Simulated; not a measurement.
# CO with SO₂: superposition error and deformation

How much of this pair's binding is borrowed basis, and how much do the fragments pay to take the shapes they have in the pair?

The runs use an electronic-structure code, Gaussian basis; PBE0-D4 structures, single points in def2-TZVPPD.

Levels: PBE-D4, revPBE-D4, BLYP-D4, r2SCAN-D4, B97M-V, PBE0-D4, B3LYP-D4, HSE06-D4, wB97X-V, wB97M-V, B2PLYP, Hartree-Fock, MP2, CCSD, CCSD(T).

Correlated methods freeze the cores. B3LYP uses VWN-RPA correlation. B2PLYP carries no dispersion term here.

129 further runs of the same task are left out: 129 set aside as unsound or not needed. Runs told in other sessions of the task aren't counted.

## 1. The starting structure

The relaxed pair: 5 atoms, charge 0, spin multiplicity 1.

Atoms are counted from 1 here; the program's logs count them from 0.

Bond lengths: C1–O2 1.122 Å, O3–S4 1.431 Å, S4–O5 1.431 Å. Angles: O3–S4–O5 118.7°.

Geometry (Å):

```
C    -0.2859   -0.0684   -1.7689
O    -0.2286    0.2814   -2.8335
O    -0.7619    0.7512    1.7029
S    -0.0762   -0.4874    1.4916
O     1.3527   -0.4767    1.4080
```

Atoms 1 to 2 are fragment A (CO), the rest fragment B (SO₂). From earlier runs, pair energy (eV) and counterpoise interaction (meV):

```csv
method,E(pair),interaction
PBE-D4,-18004.24185,-75
revPBE-D4,-18012.41822,-62
BLYP-D4,-18015.76043,-60
r2SCAN-D4,-18011.74332,-58
B97M-V,-18011.33181,-65
PBE0-D4,-18004.41458,-71
B3LYP-D4,-18016.50869,-65
HSE06-D4,-18003.90952,-71
wB97X-V,-18011.84637,-64
wB97M-V,-18013.92840,-61
B2PLYP,-18008.27923,-33
Hartree-Fock,-17962.02572,-5
MP2,-17989.62953,-56
CCSD(T),-17990.92188,-49
```

First each fragment is run alone in its own basis, frozen in the shape it has in the pair (a, b).

## 2. PBE-D4/def2-TZVPPD

Contents of a/in.yaml:

```yaml
crystal:
  periodic: [false, false, false]
  atoms:
    - {symbol: C, position_ang: [-0.285940, -0.068407, -1.768944]}
    - {symbol: O, position_ang: [-0.228646, 0.281389, -2.833508]}
basis:
  gaussian: {orbitals: "def2-TZVPPD.json"}
hamiltonian: {xc: pbe, dispersion: d4}
```

Contents of b/in.yaml:

```yaml
crystal:
  periodic: [false, false, false]
  atoms:
    - {symbol: O, position_ang: [-0.761910, 0.751204, 1.702924]}
    - {symbol: S, position_ang: [-0.076225, -0.487402, 1.491577]}
    - {symbol: O, position_ang: [1.352722, -0.476684, 1.407951]}
basis:
  gaussian: {orbitals: "def2-TZVPPD.json"}
hamiltonian: {xc: pbe, dispersion: d4}
```

The basis file named in the input lies beside it (Basis Set Exchange, JSON).

Each run has its own folder and the same command.

Command:

```bash
> dft run in.yaml --threads 4 --pin off --events-out ev --progress --plain --max-ram 9574MiB
```

Log of a:

```text
Functional definition: PBE
  name "PBE"
  cite "Perdew, Burke & Ernzerhof, Phys. Rev. Lett. 77, 3865 (1996) doi:10.1103/PhysRevLett.77.3865"
  parent pbe
  parameter kappa = 0.804
  parameter beta = 0.06672455060314922
  exchange = pbe_x(kappa = kappa, mu = beta*pi^2/3)
  correlation = pbe_c(beta = beta)
358 factors; their error is unknown
mean field evaluation 1: about -3079.0136 eV, gradient 3.8e1 eV
mean field evaluation 2: about -3070.5688 eV, gradient 7.9e1 eV
mean field evaluation 4: about -3081.2596 eV, gradient 1.4e0 eV
mean field evaluation 8: about -3081.2629 eV, gradient 1.8e-2 eV
mean field -3081.26289411 eV, -113.2343228034 hartree, gradient 4.6e-5 eV, S^2 0.000000; 0 other end points of the search recorded, 0 dependent functions left out
reference -3081.26293037 eV, -113.2343241361 hartree; 7, 7 occupied and 70, 70 virtual orbitals, 358 factors
Total energy: -3081.27354663 eV, -113.2347142765 hartree
```

b printed (excerpt; [...] marks lines left out):

```text
Functional definition: PBE
  name "PBE"
  cite "Perdew, Burke & Ernzerhof, Phys. Rev. Lett. 77, 3865 (1996) doi:10.1103/PhysRevLett.77.3865"
  parent pbe
[...]
686 factors; their error is unknown
[...]
mean field -14922.84671084 eV, -548.4045015546 hartree, gradient 3.2e-5 eV, S^2 0.000000; 0 other end points of the search recorded, 0 dependent functions left out
reference -14922.84675616 eV, -548.4045032201 hartree; 16, 16 occupied and 115, 115 virtual orbitals, 686 factors
Total energy: -14922.89050692 eV, -548.4061110309 hartree
```

They took 0.2 s (a), 0.55 s (b) on 4 threads of Arm Neoverse V1, shared host.

## 3. r2SCAN-D4/def2-TZVPPD

Each input of step 2 (a, b) changes in the same lines:

```diff
-hamiltonian: {xc: pbe, dispersion: d4}
+hamiltonian: {xc: r2scan, dispersion: d4}
```

One command serves all of them, each in its own folder.

Command:

```bash
> dft run in.yaml --threads 4 --pin off --events-out ev --progress --plain --max-ram 9574MiB
```

Output in a (excerpt; [...] marks lines left out):

```text
Functional definition: r2SCAN
  name "r2SCAN"
  cite "Furness, Kaplan, Ning, Perdew & Sun, J. Phys. Chem. Lett. 11, 8208 (2020) doi:10.1021/acs.jpclett.0c02405"
  cite "Furness, Kaplan, Ning, Perdew & Sun, J. Phys. Chem. Lett. 11, 9248 (2020) doi:10.1021/acs.jpclett.0c03077"
  parent r2scan
[...]
358 factors; their error is unknown
[...]
mean field -3083.01679987 eV, -113.2987776515 hartree, gradient 2.5e-5 eV, S^2 0.000000; 0 other end points of the search recorded, 0 dependent functions left out
reference -3083.01681061 eV, -113.2987780459 hartree; 7, 7 occupied and 70, 70 virtual orbitals, 358 factors
Total energy: -3083.01915071 eV, -113.2988640432 hartree
```

Log of b (excerpt; [...] marks lines left out):

```text
Functional definition: r2SCAN
  name "r2SCAN"
  cite "Furness, Kaplan, Ning, Perdew & Sun, J. Phys. Chem. Lett. 11, 8208 (2020) doi:10.1021/acs.jpclett.0c02405"
  cite "Furness, Kaplan, Ning, Perdew & Sun, J. Phys. Chem. Lett. 11, 9248 (2020) doi:10.1021/acs.jpclett.0c03077"
  parent r2scan
[...]
686 factors; their error is unknown
[...]
mean field -14928.65463053 eV, -548.6179386664 hartree, gradient 1.0e-5 eV, S^2 0.000000; 0 other end points of the search recorded, 0 dependent functions left out
reference -14928.65464660 eV, -548.6179392570 hartree; 16, 16 occupied and 115, 115 virtual orbitals, 686 factors
Total energy: -14928.66411243 eV, -548.6182871200 hartree
```

Times: 0.5 s (a), 1.1 s (b) on 4 threads of Arm Neoverse V1, shared host.

## 4. PBE0-D4/def2-TZVPPD

The same edit goes into each in.yaml of step 3 (a, b):

```diff
-hamiltonian: {xc: r2scan, dispersion: d4}
+hamiltonian: {xc: pbe0, dispersion: d4}
+output: {orbitals: {seedname: orbitals}}
```

Each run has its own folder and the same command.

Command:

```bash
> dft run in.yaml --threads 4 --pin off --events-out ev --progress --plain --max-ram 9574MiB
```

Log of a (excerpt; [...] marks lines left out):

```text
Functional definition: PBE0
  name "PBE0"
  cite "Adamo & Barone, J. Chem. Phys. 110, 6158 (1999) doi:10.1063/1.478522"
  cite "Perdew, Burke & Ernzerhof, Phys. Rev. Lett. 77, 3865 (1996) doi:10.1103/PhysRevLett.77.3865"
  parent pbe
[...]
358 factors; their error is unknown
[...]
mean field -3081.18006558 eV, -113.2312789111 hartree, gradient 7.0e-5 eV, S^2 0.000000; 0 other end points of the search recorded, 0 dependent functions left out
reference -3081.18009100 eV, -113.2312798455 hartree; 7, 7 occupied and 70, 70 virtual orbitals, 358 factors
Total energy: -3081.18869071 eV, -113.2315958789 hartree
```

Output in b (excerpt; [...] marks lines left out):

```text
Functional definition: PBE0
  name "PBE0"
  cite "Adamo & Barone, J. Chem. Phys. 110, 6158 (1999) doi:10.1063/1.478522"
  cite "Perdew, Burke & Ernzerhof, Phys. Rev. Lett. 77, 3865 (1996) doi:10.1103/PhysRevLett.77.3865"
  parent pbe
[...]
724 factors; their error is unknown
[...]
mean field -14923.11657665 eV, -548.4144189402 hartree, gradient 4.5e-5 eV, S^2 0.000000; 0 other end points of the search recorded, 0 dependent functions left out
reference -14923.11661074 eV, -548.4144201930 hartree; 16, 16 occupied and 115, 115 virtual orbitals, 724 factors
Total energy: -14923.15241322 eV, -548.4157359100 hartree
```

Wall times: 0.25 s (a), 0.6 s (b) on 4 threads of Arm Neoverse V1, shared host.

## 5. B3LYP-D4/def2-TZVPPD

The same edit goes into each in.yaml of step 4 (a, b):

```diff
-hamiltonian: {xc: pbe0, dispersion: d4}
-output: {orbitals: {seedname: orbitals}}
+hamiltonian: {xc: {name: B3LYP}, dispersion: d4}
```

Each run has its own folder and the same command.

Command:

```bash
> dft run in.yaml --threads 4 --pin off --events-out ev --progress --plain --max-ram 9574MiB
```

Log of a (excerpt; [...] marks lines left out):

```text
Functional definition: B3LYP
  name "B3LYP"
  cite "Stephens, Devlin, Chabalowski & Frisch, J. Phys. Chem. 98, 11623 (1994) doi:10.1021/j100096a001"
  cite "Becke, Phys. Rev. A 38, 3098 (1988) doi:10.1103/PhysRevA.38.3098"
  cite "Lee, Yang & Parr, Phys. Rev. B 37, 785 (1988) doi:10.1103/PhysRevB.37.785"
  cite "Vosko, Wilk & Nusair, Can. J. Phys. 58, 1200 (1980) doi:10.1139/p80-159"
[...]
358 factors; their error is unknown
[...]
mean field -3084.75961767 eV, -113.3628250243 hartree, gradient 4.6e-5 eV, S^2 0.000000; 0 other end points of the search recorded, 0 dependent functions left out
reference -3084.75980152 eV, -113.3628317808 hartree; 7, 7 occupied and 70, 70 virtual orbitals, 358 factors
Total energy: -3084.77709690 eV, -113.3634673740 hartree
```

Output in b (excerpt; [...] marks lines left out):

```text
Functional definition: B3LYP
  name "B3LYP"
  cite "Stephens, Devlin, Chabalowski & Frisch, J. Phys. Chem. 98, 11623 (1994) doi:10.1021/j100096a001"
  cite "Becke, Phys. Rev. A 38, 3098 (1988) doi:10.1103/PhysRevA.38.3098"
  cite "Lee, Yang & Parr, Phys. Rev. B 37, 785 (1988) doi:10.1103/PhysRevB.37.785"
  cite "Vosko, Wilk & Nusair, Can. J. Phys. 58, 1200 (1980) doi:10.1139/p80-159"
[...]
712 factors; their error is unknown
[...]
mean field -14931.59118133 eV, -548.7258549177 hartree, gradient 3.1e-5 eV, S^2 0.000000; 0 other end points of the search recorded, 0 dependent functions left out
reference -14931.59140346 eV, -548.7258630811 hartree; 16, 16 occupied and 115, 115 virtual orbitals, 712 factors
Total energy: -14931.66323337 eV, -548.7285027814 hartree
```

Wall times: 0.25 s (a), 0.75 s (b) on 4 threads of Arm Neoverse V1, shared host.

## 6. wB97X-V/def2-TZVPPD

Each input of step 5 (a, b) changes in the same lines:

```diff
-hamiltonian: {xc: {name: B3LYP}, dispersion: d4}
+hamiltonian: {xc: {name: wB97X-V}}
```

One command serves all of them, each in its own folder.

Command:

```bash
> dft run in.yaml --threads 4 --pin off --events-out ev --progress --plain --max-ram 9574MiB
```

Log of a (excerpt; [...] marks lines left out):

```text
Functional definition: wB97X-V
  name "wB97X-V"
  cite "Mardirossian & Head-Gordon, Phys. Chem. Chem. Phys. 16, 9904 (2014) doi:10.1039/C3CP54374A"
  cite "Becke, J. Chem. Phys. 107, 8554 (1997) doi:10.1063/1.475007"
  cite "Vydrov & Van Voorhis, J. Chem. Phys. 133, 244103 (2010) doi:10.1063/1.3521275"
[...]
      + integral(e_c_pw_opposite_spin*poly(b97_u_opposite, cos0, cos1)) + vv10(b, c)
358 factors; their error is unknown
99 factors; integrals over basis functions are off by at most 9.4e-5 eV
[...]
mean field -3083.75634593 eV, -113.3259554678 hartree, gradient 3.7e-5 eV, S^2 0.000000; 0 other end points of the search recorded, 0 dependent functions left out
reference -3083.75634430 eV, -113.3259554079 hartree; 7, 7 occupied and 70, 70 virtual orbitals, 358 factors
Total energy: -3083.75634430 eV, -113.3259554079 hartree
```

Output in b (excerpt; [...] marks lines left out):

```text
Functional definition: wB97X-V
  name "wB97X-V"
  cite "Mardirossian & Head-Gordon, Phys. Chem. Chem. Phys. 16, 9904 (2014) doi:10.1039/C3CP54374A"
  cite "Becke, J. Chem. Phys. 107, 8554 (1997) doi:10.1063/1.475007"
  cite "Vydrov & Van Voorhis, J. Chem. Phys. 133, 244103 (2010) doi:10.1063/1.3521275"
[...]
      + integral(e_c_pw_opposite_spin*poly(b97_u_opposite, cos0, cos1)) + vv10(b, c)
707 factors; their error is unknown
163 factors; integrals over basis functions are off by at most 3.8e-5 eV
[...]
mean field -14928.02378878 eV, -548.5947556598 hartree, gradient 1.9e-5 eV, S^2 0.000000; 0 other end points of the search recorded, 0 dependent functions left out
reference -14928.02378657 eV, -548.5947555784 hartree; 16, 16 occupied and 115, 115 virtual orbitals, 707 factors
Total energy: -14928.02378657 eV, -548.5947555784 hartree
```

Wall times: 0.5 s (a), 1.7 s (b) on 4 threads of Arm Neoverse V1, shared host.

## 7. wB97M-V/def2-TZVPPD

The same edit goes into each in.yaml of step 6 (a, b):

```diff
-hamiltonian: {xc: {name: wB97X-V}}
+hamiltonian: {xc: {name: wB97M-V}}
```

One command serves all of them, each in its own folder.

Command:

```bash
> dft run in.yaml --threads 4 --pin off --events-out ev --progress --plain --max-ram 9574MiB
```

a printed (excerpt; [...] marks lines left out):

```text
Functional definition: wB97M-V
  name "wB97M-V"
  cite "Mardirossian & Head-Gordon, J. Chem. Phys. 144, 214110 (2016) doi:10.1063/1.4952647"
  cite "Becke, J. Chem. Phys. 107, 8554 (1997) doi:10.1063/1.475007"
  cite "Vydrov & Van Voorhis, J. Chem. Phys. 133, 244103 (2010) doi:10.1063/1.3521275"
  # Of w^i u^j: cxij and so on, Table III.
[...]
  gx(w, u) = 1 - cx + cx01*u + cx10*w
[...]
      + integral(e_c_pw_mod_opposite_spin*gos(b97_w_opposite, b97_u_opposite)) + vv10(b, c)
358 factors; their error is unknown
99 factors; integrals over basis functions are off by at most 9.4e-5 eV
[...]
mean field -3084.11233803 eV, -113.3390379360 hartree, gradient 3.3e-5 eV, S^2 0.000000; 0 other end points of the search recorded, 0 dependent functions left out
reference -3084.11238001 eV, -113.3390394790 hartree; 7, 7 occupied and 70, 70 virtual orbitals, 358 factors
Total energy: -3084.11238001 eV, -113.3390394790 hartree
```

Output in b (excerpt; [...] marks lines left out):

```text
Functional definition: wB97M-V
  name "wB97M-V"
  cite "Mardirossian & Head-Gordon, J. Chem. Phys. 144, 214110 (2016) doi:10.1063/1.4952647"
  cite "Becke, J. Chem. Phys. 107, 8554 (1997) doi:10.1063/1.475007"
  cite "Vydrov & Van Voorhis, J. Chem. Phys. 133, 244103 (2010) doi:10.1063/1.3521275"
  # Of w^i u^j: cxij and so on, Table III.
[...]
  gx(w, u) = 1 - cx + cx01*u + cx10*w
[...]
      + integral(e_c_pw_mod_opposite_spin*gos(b97_w_opposite, b97_u_opposite)) + vv10(b, c)
686 factors; their error is unknown
163 factors; integrals over basis functions are off by at most 3.8e-5 eV
[...]
mean field -14929.75253757 eV, -548.6582860059 hartree, gradient 2.6e-5 eV, S^2 0.000000; 0 other end points of the search recorded, 0 dependent functions left out
reference -14929.75259399 eV, -548.6582880792 hartree; 16, 16 occupied and 115, 115 virtual orbitals, 686 factors
Total energy: -14929.75259399 eV, -548.6582880792 hartree
```

Times: 0.6 s (a), 1.9 s (b) on 4 threads of Arm Neoverse V1, shared host.

## 8. B2PLYP/def2-TZVPPD

The same edit goes into each in.yaml of step 7 (a, b):

```diff
-hamiltonian: {xc: {name: wB97M-V}}
+hamiltonian: {xc: {name: B2PLYP}}
```

Each run has its own folder and the same command.

Command:

```bash
> dft run in.yaml --threads 4 --pin off --events-out ev --progress --plain --max-ram 9574MiB
```

Log of a (excerpt; [...] marks lines left out):

```text
Functional definition: B2PLYP
  name "B2PLYP"
  cite "Grimme, J. Chem. Phys. 124, 034108 (2006) doi:10.1063/1.2148954"
  cite "Becke, Phys. Rev. A 38, 3098 (1988) doi:10.1103/PhysRevA.38.3098"
  cite "Lee, Yang & Parr, Phys. Rev. B 37, 785 (1988) doi:10.1103/PhysRevB.37.785"
[...]
485 factors; integrals over basis functions are off by at most 1.1e-3 eV
[...]
mean field -3079.55757803 eV, -113.1716535935 hartree, gradient 6.2e-6 eV, S^2 0.000000; 0 other end points of the search recorded, 0 dependent functions left out
2 core orbitals not correlated: weight in the atoms' cores, before any rotation towards them, 1.000 or more for the frozen orbitals, at most 0.000 for the correlated occupied ones
reference -3079.55768702 eV, -113.1716575988 hartree; 5, 5 occupied and 70, 70 virtual orbitals, 485 factors
second order -11.86448809 eV of doubles, -0.00000000 eV of singles
Total energy: -3082.76109880 eV, -113.2893808106 hartree
```

Output in b (excerpt; [...] marks lines left out):

```text
Functional definition: B2PLYP
  name "B2PLYP"
  cite "Grimme, J. Chem. Phys. 124, 034108 (2006) doi:10.1063/1.2148954"
  cite "Becke, Phys. Rev. A 38, 3098 (1988) doi:10.1103/PhysRevA.38.3098"
  cite "Lee, Yang & Parr, Phys. Rev. B 37, 785 (1988) doi:10.1103/PhysRevB.37.785"
[...]
803 factors; integrals over basis functions are off by at most 6.7e-4 eV
[...]
mean field -14919.45665907 eV, -548.2799194500 hartree, gradient 2.0e-6 eV, S^2 0.000000; 0 other end points of the search recorded, 0 dependent functions left out
7 core orbitals not correlated: weight in the atoms' cores, before any rotation towards them, 1.000 or more for the frozen orbitals, at most 0.000 for the correlated occupied ones
reference -14919.45679811 eV, -548.2799245596 hartree; 9, 9 occupied and 115, 115 virtual orbitals, 803 factors
second order -22.30555334 eV of doubles, -0.00000000 eV of singles
Total energy: -14925.47929752 eV, -548.5012473305 hartree
```

They took 0.4 s (a), 1.2 s (b) on 4 threads of Arm Neoverse V1, shared host.

## 9. BLYP-D4/def2-TZVPPD

The same edit goes into each in.yaml of step 8 (a, b):

```diff
-hamiltonian: {xc: {name: B2PLYP}}
+hamiltonian: {xc: {name: BLYP}, dispersion: d4}
```

One command serves all of them, each in its own folder.

Command:

```bash
> dft run in.yaml --threads 4 --pin off --events-out ev --progress --plain --max-ram 9574MiB
```

Output in a (excerpt; [...] marks lines left out):

```text
Functional definition: BLYP
  name "BLYP"
  cite "Becke, Phys. Rev. A 38, 3098 (1988) doi:10.1103/PhysRevA.38.3098"
  cite "Lee, Yang & Parr, Phys. Rev. B 37, 785 (1988) doi:10.1103/PhysRevB.37.785"
[...]
358 factors; their error is unknown
[...]
mean field -3084.38916741 eV, -113.3492112283 hartree, gradient 6.6e-5 eV, S^2 0.000000; 0 other end points of the search recorded, 0 dependent functions left out
reference -3084.38941920 eV, -113.3492204815 hartree; 7, 7 occupied and 70, 70 virtual orbitals, 358 factors
Total energy: -3084.41461977 eV, -113.3501465852 hartree
```

Log of b (excerpt; [...] marks lines left out):

```text
Functional definition: BLYP
  name "BLYP"
  cite "Becke, Phys. Rev. A 38, 3098 (1988) doi:10.1103/PhysRevA.38.3098"
  cite "Lee, Yang & Parr, Phys. Rev. B 37, 785 (1988) doi:10.1103/PhysRevB.37.785"
[...]
686 factors; their error is unknown
[...]
mean field -14931.18039086 eV, -548.7107586467 hartree, gradient 8.2e-6 eV, S^2 0.000000; 0 other end points of the search recorded, 0 dependent functions left out
reference -14931.18068457 eV, -548.7107694401 hartree; 16, 16 occupied and 115, 115 virtual orbitals, 686 factors
Total energy: -14931.28251501 eV, -548.7145116400 hartree
```

They took 0.25 s (a), 0.65 s (b) on 4 threads of Arm Neoverse V1, shared host.

## 10. revPBE-D4/def2-TZVPPD

Each input of step 9 (a, b) changes in the same lines:

```diff
-hamiltonian: {xc: {name: BLYP}, dispersion: d4}
+hamiltonian: {xc: {name: revPBE}, dispersion: d4}
```

Each run has its own folder and the same command.

Command:

```bash
> dft run in.yaml --threads 4 --pin off --events-out ev --progress --plain --max-ram 9574MiB
```

Output in a (excerpt; [...] marks lines left out):

```text
Functional definition: revPBE
  name "revPBE"
  cite "Zhang & Yang, Phys. Rev. Lett. 80, 890 (1998) doi:10.1103/PhysRevLett.80.890"
  cite "Perdew, Burke & Ernzerhof, Phys. Rev. Lett. 77, 3865 (1996) doi:10.1103/PhysRevLett.77.3865"
[...]
358 factors; their error is unknown
[...]
mean field -3083.87648875 eV, -113.3303706350 hartree, gradient 5.3e-5 eV, S^2 0.000000; 0 other end points of the search recorded, 0 dependent functions left out
reference -3083.87653377 eV, -113.3303722895 hartree; 7, 7 occupied and 70, 70 virtual orbitals, 358 factors
Total energy: -3083.91861077 eV, -113.3319185908 hartree
```

Output in b (excerpt; [...] marks lines left out):

```text
Functional definition: revPBE
  name "revPBE"
  cite "Zhang & Yang, Phys. Rev. Lett. 80, 890 (1998) doi:10.1103/PhysRevLett.80.890"
  cite "Perdew, Burke & Ernzerhof, Phys. Rev. Lett. 77, 3865 (1996) doi:10.1103/PhysRevLett.77.3865"
[...]
686 factors; their error is unknown
[...]
mean field -14928.28146536 eV, -548.6042250993 hartree, gradient 2.9e-5 eV, S^2 0.000000; 0 other end points of the search recorded, 0 dependent functions left out
reference -14928.28152143 eV, -548.6042271601 hartree; 16, 16 occupied and 115, 115 virtual orbitals, 686 factors
Total energy: -14928.43484423 eV, -548.6098616688 hartree
```

Wall times: 0.2 s (a), 0.6 s (b) on 4 threads of Arm Neoverse V1, shared host.

## 11. B97M-V/def2-TZVPPD

The same edit goes into each in.yaml of step 10 (a, b):

```diff
-hamiltonian: {xc: {name: revPBE}, dispersion: d4}
+hamiltonian: {xc: {name: B97M-V}}
```

One command serves all of them, each in its own folder.

Command:

```bash
> dft run in.yaml --threads 4 --pin off --events-out ev --progress --plain --max-ram 9574MiB
```

Output in a (excerpt; [...] marks lines left out):

```text
Functional definition: B97M-V
  name "B97M-V"
  cite "Mardirossian & Head-Gordon, J. Chem. Phys. 142, 074111 (2015) doi:10.1063/1.4907719"
  cite "Becke, J. Chem. Phys. 107, 8554 (1997) doi:10.1063/1.475007"
  cite "Vydrov & Van Voorhis, J. Chem. Phys. 133, 244103 (2010) doi:10.1063/1.3521275"
  # Of w^i u^j: cxij and so on, Table III.
[...]
  gx(w, u) = cx00 + cx01*u + cx02*u^2 + (cx10 + cx11*u)*w
[...]
  gos(w, u) = cos00 + cos01*u + cos03*u^3 + cos10*w + cos32*w^3*u^2
[...]
      + integral(e_c_pw_mod_opposite_spin*gos(b97_w_opposite, b97_u_opposite)) + vv10(b, c)
358 factors; their error is unknown
[...]
mean field -3084.13909063 eV, -113.3400210762 hartree, gradient 1.3e-5 eV, S^2 0.000000; 0 other end points of the search recorded, 0 dependent functions left out
reference -3084.13913901 eV, -113.3400228542 hartree; 7, 7 occupied and 70, 70 virtual orbitals, 358 factors
Total energy: -3084.13913901 eV, -113.3400228542 hartree
```

b printed (excerpt; [...] marks lines left out):

```text
Functional definition: B97M-V
  name "B97M-V"
  cite "Mardirossian & Head-Gordon, J. Chem. Phys. 142, 074111 (2015) doi:10.1063/1.4907719"
  cite "Becke, J. Chem. Phys. 107, 8554 (1997) doi:10.1063/1.475007"
  cite "Vydrov & Van Voorhis, J. Chem. Phys. 133, 244103 (2010) doi:10.1063/1.3521275"
  # Of w^i u^j: cxij and so on, Table III.
[...]
  gx(w, u) = cx00 + cx01*u + cx02*u^2 + (cx10 + cx11*u)*w
[...]
  gos(w, u) = cos00 + cos01*u + cos03*u^3 + cos10*w + cos32*w^3*u^2
[...]
      + integral(e_c_pw_mod_opposite_spin*gos(b97_w_opposite, b97_u_opposite)) + vv10(b, c)
686 factors; their error is unknown
[...]
mean field -14927.12677289 eV, -548.5617909340 hartree, gradient 1.8e-5 eV, S^2 0.000000; 0 other end points of the search recorded, 0 dependent functions left out
reference -14927.12683749 eV, -548.5617933078 hartree; 16, 16 occupied and 115, 115 virtual orbitals, 686 factors
Total energy: -14927.12683749 eV, -548.5617933078 hartree
```

Wall times: 0.55 s (a), 1.8 s (b) on 4 threads of Arm Neoverse V1, shared host.

[end of part 1 of 3]
